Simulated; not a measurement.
In the unnamed program at the r²SCAN level (PAW), In in the body-centred tetragonal structure (I4/mmm) relaxes to a = 3.221 Å, c = 5.052 Å. In has 12 nearest neighbours from 3.22 Å (cuboctahedral).

Electronic character: metallic (no gap). Gap from r²SCAN with spin–orbit coupling: none (metallic).

An equation-of-state fit gives a bulk modulus of 419 kbar.

Measured, for comparison: V (Å³/atom) 25.70 [static lattice; 0 K; as given in K. Lejaeghere, V. Van Speybroeck, G. Van Oost et al., Critical reviews in solid state and materials sciences (2013), arXiv:1204.2733] against 26.20; B₀ (GPa) 44.7 [static lattice; 0 K; as given in K. Lejaeghere, V. Van Speybroeck, G. Van Oost et al., Critical reviews in solid state and materials sciences (2013), arXiv:1204.2733] against 41.9. The calculation is for a static lattice.

The cell was relaxed with r²SCAN under the symmetry of its start. Axis ratios of metals converge slowly with the k-mesh, so a and c are less sure than the volume. Scalar-relativistic: spin–orbit coupling is off unless named, which matters more the heavier the elements.

Potentials: the later of the program's two PAW sets.
